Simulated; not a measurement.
With PBE+D3(BJ) (plane waves, PAW), Zr in the hcp (Mg type) structure (P6_3/mmc) relaxes to a = 3.183 Å, c = 5.116 Å. Zr has 12 nearest neighbours from 3.15 Å (anticuboctahedral).

Electronic character: metallic (no gap).

An equation-of-state fit gives a bulk modulus of 97.0 GPa. The relaxed-ion elastic constants in GPa are C11 = 138, C12 = 77.3, C13 = 70.2, C33 = 174, C44 = 24.1. The elastic constants imply a Debye temperature near 252 K.

Measured, for comparison: V (Å³/atom) 23.18 [static lattice; 0 K; as given in K. Lejaeghere, V. Van Speybroeck, G. Van Oost et al., Critical reviews in solid state and materials sciences (2013), arXiv:1204.2733] against 22.44; B₀ (GPa) 95.9 [static lattice; 0 K; sources disagree; as given in Vázquez-Parga, Fernández-Martínez, Viñes, J. Chem. Theory Comput. (2023), doi:10.1021/acs.jctc.3c00612] against 97.0; C11 (GPa) 155 [0 K or low temperature; 4 K; as given in Emmanuel Clouet, Physical Review B (2012), arXiv:1210.1082] against 138. The calculation is for a static lattice.

Symmetry was held in the PBE+D3(BJ) relaxation. No spin polarisation was allowed. The pairwise dispersion correction was not fitted to metals. As this level gives no gap, shear constants depend on the k-mesh and smearing (Fermi–Dirac, 0.1 eV here). Axis ratios of metals converge slowly with the k-mesh, so a and c are less sure than the volume. Spin–orbit coupling is left out wherever it is not named.

Potentials: the later of the program's two PAW sets.
